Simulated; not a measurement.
# HSF (singlet): PBE, revPBE, r2SCAN, PBE0, B3LYP, wB97M-V, HSE06 over vertical spin and charge gaps and displaced geometries, cc-pVDZ, part 2 of 3

Gaussian basis; cc-pVDZ, all electrons in the functionals. Earlier steps stand in the parts before.

### 14 r2SCAN, displaced geometry v1

File in.yaml:

```yaml
crystal:
  periodic: [false, false, false]
  atoms:
    - {symbol: F, position_ang: [-0.000399, 0.052185, 1.036489]}
    - {symbol: S, position_ang: [-0.001232, -0.072222, -0.587046]}
    - {symbol: H, position_ang: [0.046732, 1.313926, -0.861162]}
basis:
  gaussian: {orbitals: cc-pVDZ}
hamiltonian: {xc: {name: r2SCAN}}
```

Launch:

```bash
> dft run in.yaml --threads 1 --pin off --events-out ev --progress --plain --max-ram 2393MiB
```

Output, shortened:

```text
Functional definition: r2SCAN
  name "r2SCAN"
  cite "Furness, Kaplan, Ning, Perdew & Sun, J. Phys. Chem. Lett. 11, 8208 (2020) doi:10.1021/acs.jpclett.0c02405"
  cite "Furness, Kaplan, Ning, Perdew & Sun, J. Phys. Chem. Lett. 11, 9248 (2020) doi:10.1021/acs.jpclett.0c03077"
  parent r2scan
[...]
445 factors; their error is unknown
[...]
mean field -13565.34771548 eV, -498.5173336210 hartree, gradient 2.0e-5 eV, S^2 0.000000; 0 other end points of the search recorded, 0 dependent functions left out
reference -13565.34772022 eV, -498.5173337951 hartree; 13, 13 occupied and 24, 24 virtual orbitals, 445 factors
Total energy: -13565.34772022 eV, -498.5173337951 hartree
```

It took 1.1 s on 1 thread of Arm Neoverse V1, shared host.

From charge 0, singlet: +0.2 kcal/mol.

### 15 r2SCAN, displaced geometry v2

File in.yaml:

```yaml
crystal:
  periodic: [false, false, false]
  atoms:
    - {symbol: F, position_ang: [0.103236, 0.038389, 1.021375]}
    - {symbol: S, position_ang: [-0.061638, -0.061501, -0.579413]}
    - {symbol: H, position_ang: [0.014982, 1.232913, -0.819097]}
basis:
  gaussian: {orbitals: cc-pVDZ}
hamiltonian: {xc: {name: r2SCAN}}
```

Launched as before.

Output, shortened:

```text
Functional definition: r2SCAN
  name "r2SCAN"
  cite "Furness, Kaplan, Ning, Perdew & Sun, J. Phys. Chem. Lett. 11, 8208 (2020) doi:10.1021/acs.jpclett.0c02405"
  cite "Furness, Kaplan, Ning, Perdew & Sun, J. Phys. Chem. Lett. 11, 9248 (2020) doi:10.1021/acs.jpclett.0c03077"
  parent r2scan
[...]
445 factors; their error is unknown
[...]
mean field -13565.32636683 eV, -498.5165490725 hartree, gradient 2.1e-5 eV, S^2 0.000000; 0 other end points of the search recorded, 0 dependent functions left out
reference -13565.32637142 eV, -498.5165492410 hartree; 13, 13 occupied and 24, 24 virtual orbitals, 445 factors
Total energy: -13565.32637142 eV, -498.5165492410 hartree
```

Wall time 1 s (1 thread of Arm Neoverse V1, shared host).

From charge 0, singlet: +0.7 kcal/mol.

### 16 PBE0, charge 0, singlet

File in.yaml:

```yaml
crystal:
  periodic: [false, false, false]
  atoms:
    - {symbol: F, position_ang: [0.000000, 0.043080, 1.028580]}
    - {symbol: S, position_ang: [0.000000, -0.065184, -0.583802]}
    - {symbol: H, position_ang: [0.000000, 1.261654, -0.815305]}
basis:
  gaussian: {orbitals: cc-pVDZ}
hamiltonian: {xc: {name: PBE0}}
output: {forces: true, orbitals: {seedname: orbitals}}
```

Launched as before.

Output, shortened:

```text
Functional definition: PBE0
  name "PBE0"
  cite "Adamo & Barone, J. Chem. Phys. 110, 6158 (1999) doi:10.1063/1.478522"
  cite "Perdew, Burke & Ernzerhof, Phys. Rev. Lett. 77, 3865 (1996) doi:10.1103/PhysRevLett.77.3865"
  parent pbe
[...]
367 factors; integrals over basis functions are off by at most 7.9e-4 eV
[...]
reference -13560.90925719 eV, -498.3542232874 hartree; 13, 13 occupied and 24, 24 virtual orbitals, 367 factors
Total energy: -13560.90925719 eV, -498.3542232874 hartree
Atom 0 at     0.000000     0.043080     1.028580 Å, force     0.000000     0.063209     1.317660 eV/Å
Atom 1 at     0.000000    -0.065184    -0.583802 Å, force    -0.000000    -0.415895    -1.225417 eV/Å
Atom 2 at     0.000000     1.261654    -0.815305 Å, force     0.000000     0.352686    -0.092243 eV/Å
Dipole moment:     0.000000     0.192293    -0.289488 e Å
```

Run time: 0.6 s. Hardware: 1 thread of Arm Neoverse V1, shared host.

### 17 PBE0, charge 0, triplet

Changes to in.yaml since step 16:

```diff
@@ -8,3 +8,4 @@
   gaussian: {orbitals: cc-pVDZ}
+magnetization: {spin_polarized: true, initial_magnetization: 2}
 hamiltonian: {xc: {name: PBE0}}
-output: {forces: true, orbitals: {seedname: orbitals}}
+output: {orbitals: {seedname: orbitals}}
```

Launched as before.

Output, shortened:

```text
Functional definition: PBE0
  name "PBE0"
  cite "Adamo & Barone, J. Chem. Phys. 110, 6158 (1999) doi:10.1063/1.478522"
  cite "Perdew, Burke & Ernzerhof, Phys. Rev. Lett. 77, 3865 (1996) doi:10.1103/PhysRevLett.77.3865"
  parent pbe
[...]
367 factors; integrals over basis functions are off by at most 7.9e-4 eV
[...]
mean field -13557.85196071 eV, -498.2418697139 hartree, gradient 8.0e-5 eV, S^2 2.006231; 0 other end points of the search recorded, 0 dependent functions left out
reference -13557.85197567 eV, -498.2418702637 hartree; 14, 12 occupied and 23, 25 virtual orbitals, 367 factors
Total energy: -13557.85197567 eV, -498.2418702637 hartree
```

Run time: 0.99 s. Hardware: 1 thread of Arm Neoverse V1, shared host.

From the report: ⟨S²⟩ of the determinant 2.006 (pure triplet: 2.00).

From charge 0, singlet: +70.5 kcal/mol.

### 18 PBE0, charge 1, doublet

Changes to in.yaml since step 17:

```diff
@@ -8,3 +8,4 @@
   gaussian: {orbitals: cc-pVDZ}
-magnetization: {spin_polarized: true, initial_magnetization: 2}
+total_charge: 1
+magnetization: {spin_polarized: true, initial_magnetization: 1}
 hamiltonian: {xc: {name: PBE0}}
```

The command is unchanged.

Output, shortened:

```text
Functional definition: PBE0
  name "PBE0"
  cite "Adamo & Barone, J. Chem. Phys. 110, 6158 (1999) doi:10.1063/1.478522"
  cite "Perdew, Burke & Ernzerhof, Phys. Rev. Lett. 77, 3865 (1996) doi:10.1103/PhysRevLett.77.3865"
  parent pbe
[...]
367 factors; integrals over basis functions are off by at most 7.9e-4 eV
[...]
mean field -13550.71167525 eV, -497.9794690633 hartree, gradient 8.5e-5 eV, S^2 0.754078; 0 other end points of the search recorded, 0 dependent functions left out
reference -13550.71168778 eV, -497.9794695235 hartree; 13, 12 occupied and 24, 25 virtual orbitals, 367 factors
Total energy: -13550.71168778 eV, -497.9794695235 hartree
```

It took 0.93 s on 1 thread of Arm Neoverse V1, shared host.

From the report: ⟨S²⟩ of the determinant 0.754 (pure doublet: 0.75).

From charge 0, singlet: +235.2 kcal/mol.

### 19 PBE0, displaced geometry v1

File in.yaml:

```yaml
crystal:
  periodic: [false, false, false]
  atoms:
    - {symbol: F, position_ang: [-0.000399, 0.052185, 1.036489]}
    - {symbol: S, position_ang: [-0.001232, -0.072222, -0.587046]}
    - {symbol: H, position_ang: [0.046732, 1.313926, -0.861162]}
basis:
  gaussian: {orbitals: cc-pVDZ}
hamiltonian: {xc: {name: PBE0}}
output: {orbitals: {seedname: orbitals}}
```

The command is unchanged.

Output, shortened:

```text
Functional definition: PBE0
  name "PBE0"
  cite "Adamo & Barone, J. Chem. Phys. 110, 6158 (1999) doi:10.1063/1.478522"
  cite "Perdew, Burke & Ernzerhof, Phys. Rev. Lett. 77, 3865 (1996) doi:10.1103/PhysRevLett.77.3865"
  parent pbe
[...]
366 factors; integrals over basis functions are off by at most 1.3e-3 eV
[...]
mean field -13560.89202331 eV, -498.3535899541 hartree, gradient 7.7e-5 eV, S^2 0.000000; 0 other end points of the search recorded, 0 dependent functions left out
reference -13560.89203656 eV, -498.3535904410 hartree; 13, 13 occupied and 24, 24 virtual orbitals, 366 factors
Total energy: -13560.89203656 eV, -498.3535904410 hartree
```

Run time: 0.48 s. Hardware: 1 thread of Arm Neoverse V1, shared host.

From charge 0, singlet: +0.4 kcal/mol.

The fields below are evaluated on a grid from the run's orbitals.

Frontier orbitals at PBE0/cc-pVDZ, with the share of their density that lies nearest to each atom:

```csv
orbital,energy (eV),lies on
HOMO,-7.17,S2 74 %; F1 18 %; H3 8 %
LUMO,-1.17,S2 61 %; F1 27 %; H3 12 %
```

ELF in a plane through or near 3 of the atoms.

Values, 10 rows by 14 columns:
```
0.00 0.00 0.00 0.00 0.00 0.00 0.00 0.00 0.00 0.00 0.00 0.00 0.00 0.00
0.00 0.00 0.00 0.00 0.00 0.00 0.00 0.00 0.00 0.00 0.00 0.00 0.00 0.00
0.00 0.00 0.00 0.01 0.09 0.20 0.05 0.00 0.01 0.03 0.01 0.00 0.00 0.00
0.00 0.00 0.03 0.72 0.97 0.97 0.46 0.03 0.56 0.63 0.27 0.06 0.00 0.00
0.00 0.00 0.14 0.94 0.99 1.00 0.82 0.27 0.78 0.60 0.71 0.29 0.01 0.00
0.00 0.00 0.03 0.55 0.84 0.93 0.49 0.24 0.71 0.80 0.77 0.35 0.01 0.00
0.00 0.00 0.00 0.01 0.07 0.43 0.23 0.31 0.47 0.15 0.16 0.04 0.00 0.00
0.00 0.00 0.00 0.00 0.05 0.49 0.85 0.90 0.62 0.07 0.00 0.00 0.00 0.00
0.00 0.00 0.00 0.00 0.02 0.20 0.54 0.60 0.35 0.06 0.00 0.00 0.00 0.00
0.00 0.00 0.00 0.00 0.00 0.01 0.03 0.04 0.01 0.00 0.00 0.00 0.00 0.00
```
The map spans 7.6 Å across and 6.5 Å up, centred on the molecule. Atoms in the plane (x, y in Å): F1 (1.2, 0.3), S2 (-0.1, -0.7), H3 (-1.1, 0.4).

On the surface of density 0.002 e/bohr³ the electrostatic potential runs from -0.83 V near F1 to 2.00 V near H3.

### 20 PBE0, displaced geometry v2

File in.yaml:

```yaml
crystal:
  periodic: [false, false, false]
  atoms:
    - {symbol: F, position_ang: [0.103236, 0.038389, 1.021375]}
    - {symbol: S, position_ang: [-0.061638, -0.061501, -0.579413]}
    - {symbol: H, position_ang: [0.014982, 1.232913, -0.819097]}
basis:
  gaussian: {orbitals: cc-pVDZ}
hamiltonian: {xc: {name: PBE0}}
output: {orbitals: {seedname: orbitals}}
```

Launched as before.

Output, shortened:

```text
Functional definition: PBE0
  name "PBE0"
  cite "Adamo & Barone, J. Chem. Phys. 110, 6158 (1999) doi:10.1063/1.478522"
  cite "Perdew, Burke & Ernzerhof, Phys. Rev. Lett. 77, 3865 (1996) doi:10.1103/PhysRevLett.77.3865"
  parent pbe
[...]
367 factors; integrals over basis functions are off by at most 7.5e-4 eV
[...]
mean field -13560.88247948 eV, -498.3532392245 hartree, gradient 6.4e-5 eV, S^2 0.000000; 0 other end points of the search recorded, 0 dependent functions left out
reference -13560.88249277 eV, -498.3532397128 hartree; 13, 13 occupied and 24, 24 virtual orbitals, 367 factors
Total energy: -13560.88249277 eV, -498.3532397128 hartree
```

Wall time 0.48 s (1 thread of Arm Neoverse V1, shared host).

From charge 0, singlet: +0.6 kcal/mol.

### 21 B3LYP, charge 0, singlet

File in.yaml:

```yaml
crystal:
  periodic: [false, false, false]
  atoms:
    - {symbol: F, position_ang: [0.000000, 0.043080, 1.028580]}
    - {symbol: S, position_ang: [0.000000, -0.065184, -0.583802]}
    - {symbol: H, position_ang: [0.000000, 1.261654, -0.815305]}
basis:
  gaussian: {orbitals: cc-pVDZ}
hamiltonian: {xc: {name: B3LYP}}
```

Launched as before.

Output, shortened:

```text
Functional definition: B3LYP
  name "B3LYP"
  cite "Stephens, Devlin, Chabalowski & Frisch, J. Phys. Chem. 98, 11623 (1994) doi:10.1021/j100096a001"
  cite "Becke, Phys. Rev. A 38, 3098 (1988) doi:10.1103/PhysRevA.38.3098"
  cite "Lee, Yang & Parr, Phys. Rev. B 37, 785 (1988) doi:10.1103/PhysRevB.37.785"
  cite "Vosko, Wilk & Nusair, Can. J. Phys. 58, 1200 (1980) doi:10.1139/p80-159"
[...]
367 factors; integrals over basis functions are off by at most 7.9e-4 eV
[...]
mean field -13567.75384531 eV, -498.6057572611 hartree, gradient 1.8e-5 eV, S^2 0.000000; 0 other end points of the search recorded, 0 dependent functions left out
reference -13567.75398363 eV, -498.6057623444 hartree; 13, 13 occupied and 24, 24 virtual orbitals, 367 factors
Total energy: -13567.75398363 eV, -498.6057623444 hartree
```

It took 0.51 s on 1 thread of Arm Neoverse V1, shared host.

### 22 B3LYP, charge 0, triplet

Changes to in.yaml since step 21:

```diff
@@ -8,2 +8,3 @@
   gaussian: {orbitals: cc-pVDZ}
+magnetization: {spin_polarized: true, initial_magnetization: 2}
 hamiltonian: {xc: {name: B3LYP}}
```

Launched as before.

Output, shortened:

```text
Functional definition: B3LYP
  name "B3LYP"
  cite "Stephens, Devlin, Chabalowski & Frisch, J. Phys. Chem. 98, 11623 (1994) doi:10.1021/j100096a001"
  cite "Becke, Phys. Rev. A 38, 3098 (1988) doi:10.1103/PhysRevA.38.3098"
  cite "Lee, Yang & Parr, Phys. Rev. B 37, 785 (1988) doi:10.1103/PhysRevB.37.785"
  cite "Vosko, Wilk & Nusair, Can. J. Phys. 58, 1200 (1980) doi:10.1139/p80-159"
[...]
367 factors; integrals over basis functions are off by at most 7.9e-4 eV
[...]
mean field -13564.62805538 eV, -498.4908866000 hartree, gradient 5.1e-5 eV, S^2 2.005018; 0 other end points of the search recorded, 0 dependent functions left out
reference -13564.62820205 eV, -498.4908919902 hartree; 14, 12 occupied and 23, 25 virtual orbitals, 367 factors
Total energy: -13564.62820205 eV, -498.4908919902 hartree
```

It took 1 s on 1 thread of Arm Neoverse V1, shared host.

From the report: ⟨S²⟩ of the determinant 2.005 (pure triplet: 2.00).

From charge 0, singlet: +72.1 kcal/mol.

### 23 B3LYP, charge 1, doublet

Changes to in.yaml since step 22:

```diff
@@ -8,3 +8,4 @@
   gaussian: {orbitals: cc-pVDZ}
-magnetization: {spin_polarized: true, initial_magnetization: 2}
+total_charge: 1
+magnetization: {spin_polarized: true, initial_magnetization: 1}
 hamiltonian: {xc: {name: B3LYP}}
```

The command is unchanged.

Output, shortened:

```text
Functional definition: B3LYP
  name "B3LYP"
  cite "Stephens, Devlin, Chabalowski & Frisch, J. Phys. Chem. 98, 11623 (1994) doi:10.1021/j100096a001"
  cite "Becke, Phys. Rev. A 38, 3098 (1988) doi:10.1103/PhysRevA.38.3098"
  cite "Lee, Yang & Parr, Phys. Rev. B 37, 785 (1988) doi:10.1103/PhysRevB.37.785"
  cite "Vosko, Wilk & Nusair, Can. J. Phys. 58, 1200 (1980) doi:10.1139/p80-159"
[...]
367 factors; integrals over basis functions are off by at most 7.9e-4 eV
[...]
mean field -13557.55165263 eV, -498.2308335956 hartree, gradient 5.9e-5 eV, S^2 0.753194; 0 other end points of the search recorded, 0 dependent functions left out
reference -13557.55178542 eV, -498.2308384755 hartree; 13, 12 occupied and 24, 25 virtual orbitals, 367 factors
Total energy: -13557.55178542 eV, -498.2308384755 hartree
```

Run time: 0.99 s. Hardware: 1 thread of Arm Neoverse V1, shared host.

From the report: ⟨S²⟩ of the determinant 0.753 (pure doublet: 0.75).

From charge 0, singlet: +235.3 kcal/mol.

### 24 B3LYP, displaced geometry v1

File in.yaml:

```yaml
crystal:
  periodic: [false, false, false]
  atoms:
    - {symbol: F, position_ang: [-0.000399, 0.052185, 1.036489]}
    - {symbol: S, position_ang: [-0.001232, -0.072222, -0.587046]}
    - {symbol: H, position_ang: [0.046732, 1.313926, -0.861162]}
basis:
  gaussian: {orbitals: cc-pVDZ}
hamiltonian: {xc: {name: B3LYP}}
```

Launched as before.

Output, shortened:

```text
Functional definition: B3LYP
  name "B3LYP"
  cite "Stephens, Devlin, Chabalowski & Frisch, J. Phys. Chem. 98, 11623 (1994) doi:10.1021/j100096a001"
  cite "Becke, Phys. Rev. A 38, 3098 (1988) doi:10.1103/PhysRevA.38.3098"
  cite "Lee, Yang & Parr, Phys. Rev. B 37, 785 (1988) doi:10.1103/PhysRevB.37.785"
  cite "Vosko, Wilk & Nusair, Can. J. Phys. 58, 1200 (1980) doi:10.1139/p80-159"
[...]
366 factors; integrals over basis functions are off by at most 1.3e-3 eV
[...]
mean field -13567.75050496 eV, -498.6056345058 hartree, gradient 6.8e-5 eV, S^2 0.000000; 0 other end points of the search recorded, 0 dependent functions left out
reference -13567.75064306 eV, -498.6056395808 hartree; 13, 13 occupied and 24, 24 virtual orbitals, 366 factors
Total energy: -13567.75064306 eV, -498.6056395808 hartree
```

Wall time 0.49 s (1 thread of Arm Neoverse V1, shared host).

From charge 0, singlet: +0.1 kcal/mol.

[end of part 2 of 3]
